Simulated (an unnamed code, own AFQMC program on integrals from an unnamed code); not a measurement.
# CH₃O+ (singlet): AFQMC on the coupled-cluster ladder, cc-pVQZ

How near does AFQMC come to the top of the ladder for CH₃O+ (singlet)?

Computed with the unnamed code, Gaussian basis, and an in-house AFQMC program on its integrals; all values are calculated. Level: cc-pVQZ, frozen cores.

The runs, in order: PBE (unrestricted); CCSD(T) on RHF; CCSD(T) on RHF; r2SCAN (unrestricted); PBE0 (unrestricted); B3LYP (unrestricted); CCSD(T) on RHF; wB97M-V (unrestricted); B2PLYP (unrestricted); Phaseless AFQMC, CISD trial on RHF; Phaseless AFQMC, single-determinant trial on RHF; Free-projection AFQMC, CISD trial on RHF; UHF; CCSD(T) on UHF; Phaseless AFQMC, CISD trial on UHF; Phaseless AFQMC, single-determinant trial on UHF; Free-projection AFQMC, CISD trial on UHF.

**1. The system**

The geometry is a PBE0/def2-TZVP stationary point (not a proven minimum) of the parent state, kept for this charge and spin.

5 atoms, charge 1, spin multiplicity 1.

Atoms are counted from 1 here; the program's logs count them from 0.

Bond lengths: O1–C2 1.356 Å, C2–H3 1.104 Å, C2–H4 1.098 Å, C2–H5 1.104 Å. Angles: O1–C2–H3 108.9°, O1–C2–H4 114.9°, O1–C2–H5 108.9°, H3–C2–H4 110.0°, H3–C2–H5 103.7°, H4–C2–H5 110.0°.

**2. PBE (unrestricted)**

in.yaml

```yaml
crystal:
  periodic: [false, false, false]
  atoms:
    - {symbol: O, position_ang: [0.000000, 0.001105, 0.695061]}
    - {symbol: C, position_ang: [0.000000, 0.009438, -0.660775]}
    - {symbol: H, position_ang: [0.868643, -0.569422, -1.021453]}
    - {symbol: H, position_ang: [0.000000, 1.008845, -1.116196]}
    - {symbol: H, position_ang: [-0.868643, -0.569422, -1.021453]}
basis:
  gaussian: {orbitals: cc-pVQZ}
total_charge: 1
magnetization: {spin_polarized: true, initial_magnetization: 0}
hamiltonian: {xc: {name: PBE}}
output: {orbitals: {seedname: orbitals}}
```

The run is started by

```
> dft run in.yaml --threads 1 --pin off --events-out ev --progress --plain --max-ram 8192MiB --backend cpu
```

Log:

```text
Functional definition: PBE
  name "PBE"
  cite "Perdew, Burke & Ernzerhof, Phys. Rev. Lett. 77, 3865 (1996) doi:10.1103/PhysRevLett.77.3865"
  parent pbe
  parameter kappa = 0.804
  parameter beta = 0.06672455060314922
  exchange = pbe_x(kappa = kappa, mu = beta*pi^2/3)
  correlation = pbe_c(beta = beta)
553 factors; their error is unknown
mean field evaluation 1: about -3108.2714 eV, gradient 4.5e1 eV
mean field evaluation 2: about -3097.1876 eV, gradient 6.4e1 eV
mean field evaluation 4: about -3115.4581 eV, gradient 1.0e1 eV
mean field evaluation 8: about -3115.5966 eV, gradient 8.4e0 eV
mean field evaluation 16: about -3116.2831 eV, gradient 5.4e-3 eV
mean field evaluation 32: about -3117.4905 eV, gradient 3.5e-5 eV
mean field evaluation 64: about -3115.8979 eV, gradient 6.8e-1 eV
mean field evaluation 96: about -3115.8987 eV, gradient 1.0e-6 eV
mean field -3117.49050002 eV, -114.5656627649 hartree, gradient 8.1e-6 eV, S^2 0.997383; 10 other end points of the search recorded, 0 dependent functions left out
reference -3117.49052441 eV, -114.5656636612 hartree; 8, 8 occupied and 192, 192 virtual orbitals, 553 factors
Total energy: -3117.49052441 eV, -114.5656636612 hartree
```

It took 19 s on 1 thread of AMD EPYC 7R13 (Zen 3), shared host; peak memory 3.9 GiB.

From the report: ⟨S²⟩ of the determinant 0.997 (pure singlet: 0.00). The determinant is far from a pure spin state, so its energy mixes those of several spin states (harmless only where they are near-degenerate, as at dissociation).

**3. CCSD(T) on RHF**

Changes to in.yaml since step 2:

```diff
@@ -11,4 +11,3 @@
 total_charge: 1
-magnetization: {spin_polarized: true, initial_magnetization: 0}
-hamiltonian: {xc: {name: PBE}}
-output: {orbitals: {seedname: orbitals}}
+magnetization: {spin_polarized: false}
+correlation: {method: ccsd_t, electrons: outside_noble_gas, hamiltonian_folder: ham}
```

The run is started by

```
> dft run in.yaml --threads 1 --pin off --events-out ev --progress --plain --max-ram 24576MiB --backend cuda --devices 0, --max-vram 18GiB
```

Log (excerpt; [...] marks lines left out):

```text
Functional definition: HF
  name "HF"
  cite "Fock, Z. Phys. 61, 126 (1930) doi:10.1007/BF01340294"
  parent pbe
[...]
1174 factors; integrals over basis functions are off by at most 1.2e-3 eV
[...]
mean field -3102.30801942 eV, -114.0077168938 hartree, gradient 1.5e-6 eV, S^2 0.000000; 7 other end points of the search recorded, 0 dependent functions left out; unrestricted orbitals would lower it
determinant -3102.30801942 eV, -114.0077168938 hartree, with singles and doubles -3114.14900927 eV, -114.4428652447 hartree
determinant -3101.97700610 eV, -113.9955523788 hartree, with singles and doubles -3113.74233354 eV, -114.4279201871 hartree
determinant -3102.30801942 eV, -114.0077168938 hartree, with singles and doubles -3113.93832473 eV, -114.4351227306 hartree
determinant -3101.97700610 eV, -113.9955523788 hartree, with singles and doubles -3113.53840113 eV, -114.4204258095 hartree
[...]
unrestricted determinant -3104.28905990 eV, -114.0805187885 hartree, S^2 1.0159
2 core orbitals not correlated: weight in the atoms' cores, before any rotation towards them, 1.000 or more for the frozen orbitals, at most 0.000 for the correlated occupied ones
reference -3102.30801942 eV, -114.0077168938 hartree; 6, 6 occupied and 192, 192 virtual orbitals, 1174 factors
second order -10.70132012 eV of doubles, -0.00000000 eV of singles
cycle   1  -11.63030698 eV  change   -1.7e-6 eV  update   3.4e-6
perturbative correction -0.62359799 eV, -0.0229168035 hartree
Total energy: -3114.56192439 eV, -114.4580395956 hartree
```

Wall time 35 s (1 × NVIDIA H100 80GB HBM3 with 1 thread of AMD EPYC 7R13 (Zen 3), shared host); peak host memory 3.9 GiB.

From the report: correlation -12.2539 eV; T1 0.050; largest double amplitude 0.14.

This run also writes the integrals to the folder ham.

**4. CCSD(T) on RHF**

Changes to in.yaml since step 3:

```diff
@@ -9,5 +9,5 @@
 basis:
-  gaussian: {orbitals: cc-pVQZ}
+  gaussian: {orbitals: def2-TZVPP}
 total_charge: 1
 magnetization: {spin_polarized: false}
-correlation: {method: ccsd_t, electrons: outside_noble_gas, hamiltonian_folder: ham}
+correlation: {method: ccsd_t, electrons: outside_noble_gas}
```

Launched as before.

Log (excerpt; [...] marks lines left out):

```text
Functional definition: HF
  name "HF"
  cite "Fock, Z. Phys. 61, 126 (1930) doi:10.1007/BF01340294"
  parent pbe
[...]
620 factors; integrals over basis functions are off by at most 9.9e-4 eV
[...]
mean field -3102.21085648 eV, -114.0041462217 hartree, gradient 1.8e-6 eV, S^2 0.000000; 6 other end points of the search recorded, 0 dependent functions left out; unrestricted orbitals would lower it
determinant -3102.21085648 eV, -114.0041462217 hartree, with singles and doubles -3113.27980014 eV, -114.4109223984 hartree
determinant -3101.87981891 eV, -113.9919808153 hartree, with singles and doubles -3112.87247532 eV, -114.3959534874 hartree
determinant -3102.21085648 eV, -114.0041462217 hartree, with singles and doubles -3113.19217103 eV, -114.4077020878 hartree
determinant -3101.87981891 eV, -113.9919808153 hartree, with singles and doubles -3112.79424349 eV, -114.3930785206 hartree
unrestricted determinant -3104.18802704 eV, -114.0768058994 hartree, S^2 1.0154
2 core orbitals not correlated: weight in the atoms' cores, before any rotation towards them, 1.000 or more for the frozen orbitals, at most 0.000 for the correlated occupied ones
reference -3102.21085648 eV, -114.0041462217 hartree; 6, 6 occupied and 96, 96 virtual orbitals, 620 factors
second order -9.93332977 eV of doubles, -0.00000000 eV of singles
cycle   1  -10.98131493 eV  change   -3.9e-7 eV  update   2.8e-6
perturbative correction -0.57672759 eV, -0.0211943479 hartree
Total energy: -3113.76889901 eV, -114.4288964501 hartree
```

Run time: 12 s. Hardware: 1 × NVIDIA H100 80GB HBM3 with 1 thread of AMD EPYC 7R13 (Zen 3), shared host; peak host memory 3.9 GiB.

From the report: correlation -11.5580 eV; T1 0.050; largest double amplitude 0.14.

**5. r2SCAN (unrestricted)**

Changes to in.yaml since step 4:

```diff
@@ -9,5 +9,5 @@
 basis:
-  gaussian: {orbitals: def2-TZVPP}
+  gaussian: {orbitals: cc-pVQZ}
 total_charge: 1
-magnetization: {spin_polarized: false}
-correlation: {method: ccsd_t, electrons: outside_noble_gas}
+magnetization: {spin_polarized: true, initial_magnetization: 0}
+hamiltonian: {xc: {name: r2SCAN}}
```

The run is started by

```
> dft run in.yaml --threads 1 --pin off --events-out ev --progress --plain --max-ram 8192MiB --backend cpu
```

Log (excerpt; [...] marks lines left out):

```text
Functional definition: r2SCAN
  name "r2SCAN"
  cite "Furness, Kaplan, Ning, Perdew & Sun, J. Phys. Chem. Lett. 11, 8208 (2020) doi:10.1021/acs.jpclett.0c02405"
  cite "Furness, Kaplan, Ning, Perdew & Sun, J. Phys. Chem. Lett. 11, 9248 (2020) doi:10.1021/acs.jpclett.0c03077"
  parent r2scan
[...]
553 factors; their error is unknown
[...]
mean field -3119.40709642 eV, -114.6360963834 hartree, gradient 9.1e-6 eV, S^2 1.003204; 8 other end points of the search recorded, 0 dependent functions left out
reference -3119.40710447 eV, -114.6360966790 hartree; 8, 8 occupied and 192, 192 virtual orbitals, 553 factors
Total energy: -3119.40710447 eV, -114.6360966790 hartree
```

Run time: 30 s. Hardware: 1 thread of AMD EPYC 7R13 (Zen 3), shared host; peak memory 3.9 GiB.

From the report: ⟨S²⟩ of the determinant 1.003 (pure singlet: 0.00). The determinant is far from a pure spin state, so its energy mixes those of several spin states (harmless only where they are near-degenerate, as at dissociation).

**6. PBE0 (unrestricted)**

Changes to in.yaml since step 5:

```diff
@@ -12,2 +12,3 @@
 magnetization: {spin_polarized: true, initial_magnetization: 0}
-hamiltonian: {xc: {name: r2SCAN}}
+hamiltonian: {xc: {name: PBE0}}
+output: {orbitals: {seedname: orbitals}}
```

Same command.

Log:

```text
Functional definition: PBE0
  name "PBE0"
  cite "Adamo & Barone, J. Chem. Phys. 110, 6158 (1999) doi:10.1063/1.478522"
  cite "Perdew, Burke & Ernzerhof, Phys. Rev. Lett. 77, 3865 (1996) doi:10.1103/PhysRevLett.77.3865"
  parent pbe
  parameter a = 0.25
  parameter kappa = 0.804
  parameter beta = 0.06672455060314922
  exchange = (1 - a)*pbe_x(kappa = kappa, mu = beta*pi^2/3) + a*exact_x
  correlation = pbe_c(beta = beta)
564 factors; their error is unknown
mean field evaluation 1: about -3109.6671 eV, gradient 4.0e1 eV
mean field evaluation 2: about -3103.5780 eV, gradient 5.4e1 eV
mean field evaluation 4: about -3115.9719 eV, gradient 4.2e0 eV
mean field evaluation 8: about -3116.0400 eV, gradient 3.1e-2 eV
mean field evaluation 16: about -3116.2775 eV, gradient 1.7e0 eV
mean field evaluation 32: about -3115.9381 eV, gradient 3.2e0 eV
mean field -3117.39074515 eV, -114.5619968407 hartree, gradient 6.5e-6 eV, S^2 1.002020; 4 other end points of the search recorded, 0 dependent functions left out
reference -3117.39076273 eV, -114.5619974870 hartree; 8, 8 occupied and 192, 192 virtual orbitals, 564 factors
Total energy: -3117.39076273 eV, -114.5619974870 hartree
```

Wall time 12 s (1 thread of AMD EPYC 7R13 (Zen 3), shared host); peak memory 3.9 GiB.

From the report: ⟨S²⟩ of the determinant 1.002 (pure singlet: 0.00). The determinant is far from a pure spin state, so its energy mixes those of several spin states (harmless only where they are near-degenerate, as at dissociation).

**7. B3LYP (unrestricted)**

Changes to in.yaml since step 6:

```diff
@@ -12,3 +12,2 @@
 magnetization: {spin_polarized: true, initial_magnetization: 0}
-hamiltonian: {xc: {name: PBE0}}
-output: {orbitals: {seedname: orbitals}}
+hamiltonian: {xc: {name: B3LYP}}
```

Launched as before.

Log (excerpt; [...] marks lines left out):

```text
Functional definition: B3LYP
  name "B3LYP"
  cite "Stephens, Devlin, Chabalowski & Frisch, J. Phys. Chem. 98, 11623 (1994) doi:10.1021/j100096a001"
  cite "Becke, Phys. Rev. A 38, 3098 (1988) doi:10.1103/PhysRevA.38.3098"
  cite "Lee, Yang & Parr, Phys. Rev. B 37, 785 (1988) doi:10.1103/PhysRevB.37.785"
  cite "Vosko, Wilk & Nusair, Can. J. Phys. 58, 1200 (1980) doi:10.1139/p80-159"
[...]
553 factors; their error is unknown
[...]
mean field -3121.02528121 eV, -114.6955635774 hartree, gradient 6.7e-6 eV, S^2 1.000315; 6 other end points of the search recorded, 0 dependent functions left out
reference -3121.02543732 eV, -114.6955693144 hartree; 8, 8 occupied and 192, 192 virtual orbitals, 553 factors
Total energy: -3121.02543732 eV, -114.6955693144 hartree
```

Wall time 19 s (1 thread of AMD EPYC 7R13 (Zen 3), shared host); peak memory 3.9 GiB.

From the report: ⟨S²⟩ of the determinant 1.000 (pure singlet: 0.00). The determinant is far from a pure spin state, so its energy mixes those of several spin states (harmless only where they are near-degenerate, as at dissociation).

**8. CCSD(T) on RHF**

Changes to in.yaml since step 7:

```diff
@@ -9,5 +9,5 @@
 basis:
-  gaussian: {orbitals: cc-pVQZ}
+  gaussian: {orbitals: "def2-QZVPP.json"}
 total_charge: 1
-magnetization: {spin_polarized: true, initial_magnetization: 0}
-hamiltonian: {xc: {name: B3LYP}}
+magnetization: {spin_polarized: false}
+correlation: {method: ccsd_t, electrons: outside_noble_gas}
```

The run is started by

```
> dft run in.yaml --threads 1 --pin off --events-out ev --progress --plain --max-ram 24576MiB --backend cuda --devices 0, --max-vram 18GiB
```

Log (excerpt; [...] marks lines left out):

```text
Functional definition: HF
  name "HF"
  cite "Fock, Z. Phys. 61, 126 (1930) doi:10.1007/BF01340294"
  parent pbe
[...]
1231 factors; integrals over basis functions are off by at most 9.8e-4 eV
[...]
mean field -3102.35166724 eV, -114.0093209215 hartree, gradient 1.6e-6 eV, S^2 0.000000; 7 other end points of the search recorded, 0 dependent functions left out; unrestricted orbitals would lower it
determinant -3102.35166724 eV, -114.0093209215 hartree, with singles and doubles -3114.15420177 eV, -114.4430560655 hartree
determinant -3102.02083153 eV, -113.9971629335 hartree, with singles and doubles -3113.74794090 eV, -114.4281262540 hartree
determinant -3102.35166724 eV, -114.0093209215 hartree, with singles and doubles -3113.94880048 eV, -114.4355077074 hartree
determinant -3102.02083153 eV, -113.9971629335 hartree, with singles and doubles -3113.54902314 eV, -114.4208161610 hartree
[...]
unrestricted determinant -3104.33333095 eV, -114.0821457196 hartree, S^2 1.0159
2 core orbitals not correlated: weight in the atoms' cores, before any rotation towards them, 1.000 or more for the frozen orbitals, at most 0.000 for the correlated occupied ones
reference -3102.35166724 eV, -114.0093209215 hartree; 6, 6 occupied and 196, 196 virtual orbitals, 1231 factors
second order -10.66251361 eV of doubles, -0.00000000 eV of singles
cycle   1  -11.59713492 eV  change   -1.7e-6 eV  update   3.5e-6
perturbative correction -0.62285752 eV, -0.0228895917 hartree
Total energy: -3114.57165968 eV, -114.4583973606 hartree
```

Run time: 33 s. Hardware: 1 × NVIDIA H100 80GB HBM3 with 1 thread of AMD EPYC 7R13 (Zen 3), shared host; peak host memory 3.9 GiB.

From the report: correlation -12.2200 eV; T1 0.050; largest double amplitude 0.14.

**9. wB97M-V (unrestricted)**

Changes to in.yaml since step 8:

```diff
@@ -9,5 +9,6 @@
 basis:
-  gaussian: {orbitals: "def2-QZVPP.json"}
+  gaussian: {orbitals: cc-pVQZ}
 total_charge: 1
-magnetization: {spin_polarized: false}
-correlation: {method: ccsd_t, electrons: outside_noble_gas}
+magnetization: {spin_polarized: true, initial_magnetization: 0}
+hamiltonian: {xc: {name: wB97M-V}}
+output: {orbitals: {seedname: orbitals}}
```

The run is started by

```
> dft run in.yaml --threads 1 --pin off --events-out ev --progress --plain --max-ram 8192MiB --backend cpu
```

Log (excerpt; [...] marks lines left out):

```text
Functional definition: wB97M-V
  name "wB97M-V"
  cite "Mardirossian & Head-Gordon, J. Chem. Phys. 144, 214110 (2016) doi:10.1063/1.4952647"
  cite "Becke, J. Chem. Phys. 107, 8554 (1997) doi:10.1063/1.475007"
  cite "Vydrov & Van Voorhis, J. Chem. Phys. 133, 244103 (2010) doi:10.1063/1.3521275"
  # Of w^i u^j: cxij and so on, Table III.
[...]
  gx(w, u) = 1 - cx + cx01*u + cx10*w
  gss(w, u) = css00 + css04*u^4 + css10*w + css20*w^2 + css43*w^4*u^3
  gos(w, u) = cos00 + cos10*w + (cos20 + cos21*u)*w^2 + (cos60 + cos61*u)*w^6
[...]
      + integral(e_c_pw_mod_opposite_spin*gos(b97_w_opposite, b97_u_opposite)) + vv10(b, c)
553 factors; their error is unknown
153 factors; integrals over basis functions are off by at most 9.5e-6 eV
[...]
mean field -3119.35872568 eV, -114.6343187915 hartree, gradient 4.6e-6 eV, S^2 0.996971; 4 other end points of the search recorded, 0 dependent functions left out
reference -3119.35875502 eV, -114.6343198697 hartree; 8, 8 occupied and 192, 192 virtual orbitals, 553 factors
Total energy: -3119.35875502 eV, -114.6343198697 hartree
```

Run time: 38 s. Hardware: 1 thread of AMD EPYC 7R13 (Zen 3), shared host; peak memory 3.9 GiB.

From the report: ⟨S²⟩ of the determinant 0.997 (pure singlet: 0.00). The determinant is far from a pure spin state, so its energy mixes those of several spin states (harmless only where they are near-degenerate, as at dissociation).

**10. B2PLYP (unrestricted)**

Changes to in.yaml since step 9:

```diff
@@ -12,3 +12,3 @@
 magnetization: {spin_polarized: true, initial_magnetization: 0}
-hamiltonian: {xc: {name: wB97M-V}}
-output: {orbitals: {seedname: orbitals}}
+hamiltonian: {xc: {name: B2PLYP}}
+correlation: {electrons: outside_noble_gas}
```

Same command.

Log (excerpt; [...] marks lines left out):

```text
Functional definition: B2PLYP
  name "B2PLYP"
  cite "Grimme, J. Chem. Phys. 124, 034108 (2006) doi:10.1063/1.2148954"
  cite "Becke, Phys. Rev. A 38, 3098 (1988) doi:10.1103/PhysRevA.38.3098"
  cite "Lee, Yang & Parr, Phys. Rev. B 37, 785 (1988) doi:10.1103/PhysRevB.37.785"
[...]
1174 factors; integrals over basis functions are off by at most 1.2e-3 eV
[...]
mean field -3115.25423377 eV, -114.4834814961 hartree, gradient 1.5e-6 eV, S^2 1.007882; 5 other end points of the search recorded, 0 dependent functions left out
2 core orbitals not correlated: weight in the atoms' cores, before any rotation towards them, 1.000 or more for the frozen orbitals, at most 0.000 for the correlated occupied ones
reference -3115.25433164 eV, -114.4834850927 hartree; 6, 6 occupied and 192, 192 virtual orbitals, 1174 factors
second order -12.28018633 eV of doubles, -0.00000000 eV of singles
Total energy: -3118.56998195 eV, -114.6053329941 hartree
```

It took 25 s on 1 thread of AMD EPYC 7R13 (Zen 3), shared host; peak memory 3.9 GiB.

From the report: ⟨S²⟩ of the determinant 1.008 (pure singlet: 0.00). The determinant is far from a pure spin state, so its energy mixes those of several spin states (harmless only where they are near-degenerate, as at dissociation).

**11. Phaseless AFQMC, CISD trial on RHF**

It reads the integrals that the CCSD(T) run on this determinant wrote.

The run is started by

```
> afqmc ham --method phaseless --trial cisd --walkers 200 --populations 10 --least-time 60 --time-step 0.005 --steps-per-block 50 --equilibration-blocks 28 --max-blocks 4000 --target-error 0.00021 --factor-cut 1e-05 --seed 8298 --release-times 0.24,0.51,0.99,1.62,2.4 --release-step 0.03 --release-every 3 --taylor-order 6
```

Log:

```text
orbitals 198  electrons 6 6  factors 1174 of 1174
reference energy -114.00771689 Eh
CCSD correlation -0.42740599 Eh in 15 cycles, weight of the determinant in the CISD state 0.8189
energy of the start -114.435121 Eh
 block  time / (1/Eh)  mean weight  energy / Eh
     1     0.250  0.9982  -114.433080
     2     0.500  0.9972  -114.440648
     3     0.750  1.0020  -114.444621
     4     1.000  1.0013  -114.454832
     5     1.250  0.9990  -114.453853
     6     1.500  1.0000  -114.450282
     7     1.750  0.9972  -114.446849
     8     2.000  1.0005  -114.454772
     9     2.250  0.9973  -114.449820
    10     2.500  1.0016  -114.453553
    22     5.500  0.9990  -114.462655
    43    10.750  0.9980  -114.456896
    64    16.000  0.9991  -114.459353
    85    21.250  1.0016  -114.461778
   106    26.500  1.0023  -114.463159
   127    31.750  1.0008  -114.464369
   148    37.000  1.0011  -114.453280
   169    42.250  0.9973  -114.458649
   190    47.500  0.9967  -114.465056
   211    52.750  1.0017  -114.470639
   232    58.000  0.9991  -114.468168
   253    63.250  1.0015  -114.456073
   274    68.500  0.9990  -114.462078
   295    73.750  0.9976  -114.465898
   316    79.000  0.9994  -114.456569
   337    84.250  0.9972  -114.476994
   358    89.500  0.9973  -114.462959
   379    94.750  0.9981  -114.438336
   400   100.000  1.0020  -114.464497
   421   105.250  0.9991  -114.463768
   442   110.500  0.9983  -114.448366
   463   115.750  1.0017  -114.462380
   484   121.000  0.9996  -114.459653
   505   126.250  0.9999  -114.457500
   526   131.500  0.9937  -114.470603
   547   136.750  1.0021  -114.458458
   568   142.000  1.0008  -114.468266
   589   147.250  1.0010  -114.467828
   610   152.500  0.9998  -114.459038
   631   157.750  1.0001  -114.462705
   652   163.000  0.9988  -114.463105
   673   168.250  0.9997  -114.465407
   694   173.500  0.9998  -114.464561
   715   178.750  0.9988  -114.467144
   736   184.000  1.0003  -114.454458
   757   189.250  1.0004  -114.471270
   778   194.500  0.9991  -114.464804
   799   199.750  0.9990  -114.464776
   820   205.000  1.0001  -114.477467
   841   210.250  0.9992  -114.469956
error from the spread of 10 populations
released: time / (1/Eh)  energy / Eh  error  mean overlap
  0.24  -114.465555  0.000554  0.9876
  0.51  -114.465315  0.000308  0.9780
  0.99  -114.465054  0.000554  0.9674
  1.62  -114.466600  0.001166  0.9455
  2.40  -114.465495  0.001746  0.9313
energy -114.464288 +/- 0.000516 Eh
```

Hardware: 1 × NVIDIA H100 80GB HBM3 with 2 threads of AMD EPYC 7R13 (Zen 3), shared host.

Energy -3114.7320 ± 0.0140 eV. Caveats: constraint bias not in the error; error above the target.

(Continued in part 2 of 2.)
